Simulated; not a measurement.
# CH5AlO: single points with varied inputs

How do the results and run time of CH5AlO respond when the settings are drawn wide?

Method: the settings change from run to run; program: unnamed code, Gaussian basis.

### Step 1. The molecule

An earlier PBE0-D4 in a triple-zeta def2 set relaxation fixed the geometry.

SMILES `[CH3][AlH][OH]`, 8 atoms, charge 0, spin multiplicity 1.

Atoms are counted from 1 here; the program's logs count them from 0.

Bond lengths: C1–Al2 1.941 Å, C1–H4 1.095 Å, C1–H5 1.092 Å, C1–H6 1.095 Å, Al2–O3 1.701 Å, Al2–H7 1.589 Å, O3–H8 0.956 Å. Angles: Al2–C1–H4 111.0°, Al2–C1–H5 111.9°, Al2–C1–H6 111.2°, H4–C1–H5 107.9°, H4–C1–H6 106.4°, H5–C1–H6 108.2°, C1–Al2–O3 117.6°, C1–Al2–H7 124.2°, O3–Al2–H7 118.2°, Al2–O3–H8 122.5°.

Coordinates:

```xyz
8

C    -0.7779    0.9822   -0.0709
Al    0.5797   -0.3942   -0.2399
O     0.5446   -1.6764    0.8768
H    -0.3251    1.9545    0.1493
H    -1.4914    0.7554    0.7243
H    -1.3357    1.1050   -1.0048
H     1.7168   -0.3945   -1.3502
H     1.1812   -2.3891    0.8595
```

### Step 2. wB97X/def2-SVPD

Options: unrestricted orbitals, coordinates scaled by 1.05.

in.yaml reads:

```yaml
crystal:
  periodic: [false, false, false]
  atoms:
    - {symbol: C, position_ang: [-0.816780, 1.031266, -0.074479]}
    - {symbol: Al, position_ang: [0.608708, -0.413864, -0.251884]}
    - {symbol: O, position_ang: [0.571864, -1.760219, 0.920674]}
    - {symbol: H, position_ang: [-0.341360, 2.052262, 0.156744]}
    - {symbol: H, position_ang: [-1.566020, 0.793147, 0.760521]}
    - {symbol: H, position_ang: [-1.402453, 1.160208, -1.055021]}
    - {symbol: H, position_ang: [1.802590, -0.414271, -1.417668]}
    - {symbol: H, position_ang: [1.240261, -2.508588, 0.902524]}
basis:
  gaussian: {orbitals: def2-SVPD}
magnetization: {spin_polarized: true, initial_magnetization: 0}
hamiltonian: {xc: {name: wB97X}}
```

The run is started by

```console
$ dft run in.yaml --threads 2 --pin off --events-out ev --progress --plain --max-ram 32768MiB --backend cpu
```

The log of the run:

```text
Functional definition: wB97X
  name "wB97X"
  cite "Chai & Head-Gordon, J. Chem. Phys. 128, 084106 (2008) doi:10.1063/1.2834918"
  cite "Becke, J. Chem. Phys. 107, 8554 (1997) doi:10.1063/1.475007"
  parameter omega = 0.3/bohr
  parameter cx = 0.157706
  parameter cx1 = 0.726479
  parameter cx2 = 1.04760
  parameter cx3 = -5.70635
  parameter cx4 = 13.2794
  parameter css1 = -4.33879
  parameter css2 = 18.2308
  parameter css3 = -31.7430
  parameter css4 = 17.2901
  parameter cos1 = 2.37031
  parameter cos2 = -11.3995
  parameter cos3 = 6.58405
  parameter cos4 = -3.78132
  # The coefficients of nought are those of the uniform gas.
  exchange = spin_sum(e_x_unif_sr(omega)*poly(b97_u_x, 1 - cx, cx1, cx2, cx3, cx4)) + cx*exact_x_sr(omega)
      + exact_x_lr(omega)
  correlation = spin_sum(e_c_pw_same_spin*poly(b97_u_same, 1, css1, css2, css3, css4))
      + integral(e_c_pw_opposite_spin*poly(b97_u_opposite, 1, cos1, cos2, cos3, cos4))
912 factors; their error is unknown
400 factors; integrals over basis functions are off by at most 8.5e-6 eV
mean field evaluation 1: about -9752.3625 eV, gradient 4.0e1 eV
mean field evaluation 2: about -9749.7869 eV, gradient 4.9e1 eV
mean field evaluation 4: about -9758.5429 eV, gradient 1.5e0 eV
mean field evaluation 8: about -9758.5718 eV, gradient 1.2e-1 eV
mean field -9758.57185538 eV, -358.6209010875 hartree, gradient 3.4e-5 eV, S^2 0.000000; 0 other end points of the search recorded, 0 dependent functions left out
reference -9758.57181293 eV, -358.6208995275 hartree; 16, 16 occupied and 91, 91 virtual orbitals, 912 factors
Total energy: -9758.57181293 eV, -358.6208995275 hartree
```

Wall time 9 s (2 threads, shared host).

⟨S²⟩ 0.000.

### Step 3. SPW92/aug-pcseg-2

Options: charge +1, multiplicity 2, atoms shaken by 0.15 Å, relativity set to scalar, the search for lower states set to full.

in.yaml reads:

```yaml
crystal:
  periodic: [false, false, false]
  atoms:
    - {symbol: C, position_ang: [-0.791871, 1.037176, -0.097988]}
    - {symbol: Al, position_ang: [0.272908, -0.341394, -0.263365]}
    - {symbol: O, position_ang: [0.693300, -1.539256, 0.908765]}
    - {symbol: H, position_ang: [-0.463266, 2.225665, 0.072715]}
    - {symbol: H, position_ang: [-1.631913, 0.650049, 0.647612]}
    - {symbol: H, position_ang: [-1.423160, 1.002478, -0.819272]}
    - {symbol: H, position_ang: [1.784221, -0.246718, -1.560590]}
    - {symbol: H, position_ang: [1.053644, -2.451644, 0.894347]}
basis:
  gaussian: {orbitals: aug-pcseg-2}
total_charge: 1
magnetization: {spin_polarized: true, initial_magnetization: 1}
hamiltonian: {xc: {name: SPW92}, pseudopotentials: {relativity: scalar}}
scf: {lower_state_search: full}
output: {forces: true}
```

The command is unchanged.

The log of the run, cut to the lines that bear on the results:

```text
Functional definition: SPW92
  name "SPW92"
  cite "Dirac, Proc. Camb. Phil. Soc. 26, 376 (1930) doi:10.1017/S0305004100016108"
  cite "Slater, Phys. Rev. 81, 385 (1951) doi:10.1103/PhysRev.81.385"
  cite "Perdew & Wang, Phys. Rev. B 45, 13244 (1992) doi:10.1103/PhysRevB.45.13244"
[...]
1020 factors; their error is unknown
[...]
mean field -9712.78268656 eV, -356.9381801705 hartree, gradient 1.1e-5 eV, S^2 0.754355; 4 other end points of the search recorded, 0 dependent functions left out
[...]
reference -9712.78274325 eV, -356.9381822538 hartree; 16, 15 occupied and 241, 242 virtual orbitals, 1020 factors
Total energy: -9712.78274325 eV, -356.9381822538 hartree
Relativity: scalar
Atom 0 at    -0.791871     1.037176    -0.097988 Å, force     0.629891     4.495379     6.209856 eV/Å
Atom 1 at     0.272908    -0.341394    -0.263365 Å, force     3.186234    -3.330340     1.305008 eV/Å
Atom 2 at     0.693300    -1.539256     0.908765 Å, force    -0.153622     0.746126    -1.604798 eV/Å
Atom 3 at    -0.463266     2.225665     0.072715 Å, force    -0.648370    -3.217893    -0.236477 eV/Å
Atom 4 at    -1.631913     0.650049     0.647612 Å, force     1.862415     0.712838    -0.151904 eV/Å
Atom 5 at    -1.423160     1.002478    -0.819272 Å, force    -4.106825     0.379173    -6.083069 eV/Å
Atom 6 at     1.784221    -0.246718    -1.560590 Å, force    -0.618831    -0.119757     0.522386 eV/Å
Atom 7 at     1.053644    -2.451644     0.894347 Å, force    -0.150892     0.334475     0.038997 eV/Å
Dipole moment:     0.098609    -0.014723    -0.611951 e Å
```

Run time: 22 s. Hardware: 2 threads, shared host; peak memory 0.82 GiB.

Largest force 7.692 eV/Å, ⟨S²⟩ 0.754.

### Step 4. r2SCANh/cc-pVTZ

Set apart from the defaults: D4 dispersion, high accuracy.

in.yaml reads:

```yaml
crystal:
  periodic: [false, false, false]
  atoms:
    - {symbol: C, position_ang: [-0.777886, 0.982158, -0.070932]}
    - {symbol: Al, position_ang: [0.579722, -0.394157, -0.239890]}
    - {symbol: O, position_ang: [0.544632, -1.676399, 0.876832]}
    - {symbol: H, position_ang: [-0.325105, 1.954535, 0.149280]}
    - {symbol: H, position_ang: [-1.491448, 0.755378, 0.724306]}
    - {symbol: H, position_ang: [-1.335670, 1.104960, -1.004782]}
    - {symbol: H, position_ang: [1.716753, -0.394544, -1.350160]}
    - {symbol: H, position_ang: [1.181201, -2.389131, 0.859547]}
basis:
  gaussian: {orbitals: cc-pVTZ}
hamiltonian: {xc: {name: r2SCANh}, dispersion: d4}
accuracy: high
output: {forces: true}
```

Same command.

The log of the run, cut to the lines that bear on the results:

```text
Functional definition: r2SCANh
  name "r2SCANh"
  cite "Bursch, Neugebauer, Ehlert & Grimme, J. Chem. Phys. 156, 134105 (2022) doi:10.1063/5.0086040"
  cite "Furness, Kaplan, Ning, Perdew & Sun, J. Phys. Chem. Lett. 11, 8208 (2020) doi:10.1021/acs.jpclett.0c02405"
  cite "Furness, Kaplan, Ning, Perdew & Sun, J. Phys. Chem. Lett. 11, 9248 (2020) doi:10.1021/acs.jpclett.0c03077"
  parent r2scan
[...]
2896 factors; integrals over basis functions are off by at most 5.5e-9 eV
[...]
mean field -9762.89193057 eV, -358.7796609228 hartree, gradient 1.9e-8 eV, S^2 0.000000; 0 other end points of the search recorded, 0 dependent functions left out
[...]
reference -9762.89193153 eV, -358.7796609578 hartree; 16, 16 occupied and 148, 148 virtual orbitals, 2896 factors
Total energy: -9762.91780862 eV, -358.7806119234 hartree
Atom 0 at    -0.777886     0.982158    -0.070932 Å, force    -0.031647     0.021514     0.009839 eV/Å
Atom 1 at     0.579722    -0.394157    -0.239890 Å, force     0.024535     0.081115    -0.092345 eV/Å
Atom 2 at     0.544632    -1.676399     0.876832 Å, force     0.058309    -0.153090     0.072191 eV/Å
Atom 3 at    -0.325105     1.954535     0.149280 Å, force    -0.055838    -0.064253    -0.020704 eV/Å
Atom 4 at    -1.491448     0.755378     0.724306 Å, force     0.047456     0.035982    -0.067083 eV/Å
Atom 5 at    -1.335670     1.104960    -1.004782 Å, force     0.032378     0.010389     0.081791 eV/Å
Atom 6 at     1.716753    -0.394544    -1.350160 Å, force    -0.009620     0.006453     0.005010 eV/Å
Atom 7 at     1.181201    -2.389131     0.859547 Å, force    -0.065573     0.061891     0.011302 eV/Å
Dipole moment:     0.087363    -0.020267    -0.067173 e Å
```

Wall time 19 s (2 threads, shared host); peak memory 0.73 GiB.

Largest force 0.179 eV/Å, dipole 0.54 D.

### Step 5. r2SCAN/x2c-TZVPPall

This run has density fitting with cc-pVTZ-jkfit, a point charge of 1.00 e beside it, rVV10 dispersion.

in.yaml, as its differences from that of step 4:

```diff
@@ -12,5 +12,3 @@
 basis:
-  gaussian: {orbitals: cc-pVTZ}
-hamiltonian: {xc: {name: r2SCANh}, dispersion: d4}
-accuracy: high
-output: {forces: true}
+  gaussian: {orbitals: x2c-TZVPPall, fitting: {mean_field: cc-pVTZ-jkfit}, point_charges: [{charge: 1.00, position_ang: [5.259, -0.241, -0.672]}]}
+hamiltonian: {xc: {name: r2SCAN}, dispersion: rvv10}
```

The command is unchanged.

The log of the run, cut to the lines that bear on the results:

```text
Functional definition: r2SCAN+rVV10
  name "r2SCAN+rVV10"
  cite "Furness, Kaplan, Ning, Perdew & Sun, J. Phys. Chem. Lett. 11, 8208 (2020) doi:10.1021/acs.jpclett.0c02405"
  cite "Furness, Kaplan, Ning, Perdew & Sun, J. Phys. Chem. Lett. 11, 9248 (2020) doi:10.1021/acs.jpclett.0c03077"
  cite "Vydrov & Van Voorhis, J. Chem. Phys. 133, 244103 (2010) doi:10.1063/1.3521275"
  cite "Sabatini, Gorni & de Gironcoli, Phys. Rev. B 87, 041108(R) (2013) doi:10.1103/PhysRevB.87.041108"
  cite "Ning et al., Phys. Rev. B 106, 075422 (2022) doi:10.1103/PhysRevB.106.075422"
  parent "r2scan"
[...]
429 factors; integrals over basis functions are off by at most 8.1e-1 eV
[...]
mean field -9775.74882255 eV, -359.2521429883 hartree, gradient 5.7e-5 eV, S^2 0.000000; 0 other end points of the search recorded, 0 dependent functions left out
reference -9775.74883542 eV, -359.2521434611 hartree; 16, 16 occupied and 158, 158 virtual orbitals, 429 factors
Total energy: -9775.74883542 eV, -359.2521434611 hartree
Relativity: scalar
```

It took 4.7 s on 2 threads, shared host.

### Step 6. wB97/STO-3G

Options: a point charge of -1.00 e beside it.

in.yaml, as its differences from that of step 5:

```diff
@@ -12,3 +12,4 @@
 basis:
-  gaussian: {orbitals: x2c-TZVPPall, fitting: {mean_field: cc-pVTZ-jkfit}, point_charges: [{charge: 1.00, position_ang: [5.259, -0.241, -0.672]}]}
-hamiltonian: {xc: {name: r2SCAN}, dispersion: rvv10}
+  gaussian: {orbitals: STO-3G, point_charges: [{charge: -1.00, position_ang: [6.527, 0.340, -0.942]}]}
+hamiltonian: {xc: {name: wB97}}
+output: {forces: true}
```

Launched as before.

The log of the run, cut to the lines that bear on the results:

```text
Functional definition: wB97
  name "wB97"
  cite "Chai & Head-Gordon, J. Chem. Phys. 128, 084106 (2008) doi:10.1063/1.2834918"
  cite "Becke, J. Chem. Phys. 107, 8554 (1997) doi:10.1063/1.475007"
[...]
  # The coefficients of nought are those of the uniform gas.
[...]
      + integral(e_c_pw_opposite_spin*poly(b97_u_opposite, 1, cos1, cos2, cos3, cos4))
298 factors; integrals over basis functions are off by at most 7.8e-5 eV
143 factors; integrals over basis functions are off by at most 3.7e-6 eV
[...]
mean field -9641.61893862 eV, -354.3229606704 hartree, gradient 2.9e-5 eV, S^2 0.000000; 0 other end points of the search recorded, 0 dependent functions left out
[...]
reference -9641.61893275 eV, -354.3229604545 hartree; 16, 16 occupied and 8, 8 virtual orbitals, 298 factors
Total energy: -9641.61893275 eV, -354.3229604545 hartree
Atom 0 at    -0.777886     0.982158    -0.070932 Å, force     0.700320    -0.763855    -0.078650 eV/Å
Atom 1 at     0.579722    -0.394157    -0.239890 Å, force     1.685311    -0.625358    -0.737788 eV/Å
Atom 2 at     0.544632    -1.676399     0.876832 Å, force    -3.023445     3.067135     0.187484 eV/Å
Atom 3 at    -0.325105     1.954535     0.149280 Å, force    -0.024769    -0.013104     0.057882 eV/Å
Atom 4 at    -1.491448     0.755378     0.724306 Å, force    -0.128766     0.093438     0.030594 eV/Å
Atom 5 at    -1.335670     1.104960    -1.004782 Å, force    -0.077804    -0.014758     0.031231 eV/Å
Atom 6 at     1.716753    -0.394544    -1.350160 Å, force    -1.521284     0.052488     1.233604 eV/Å
Atom 7 at     1.181201    -2.389131     0.859547 Å, force     2.400059    -1.789976    -0.745045 eV/Å
Dipole moment:     0.230634    -0.114605    -0.097481 e Å
```

Wall time 1.5 s (2 threads, shared host).

Largest force 4.311 eV/Å, dipole 1.32 D.

(Continued in part 2 of 2.)
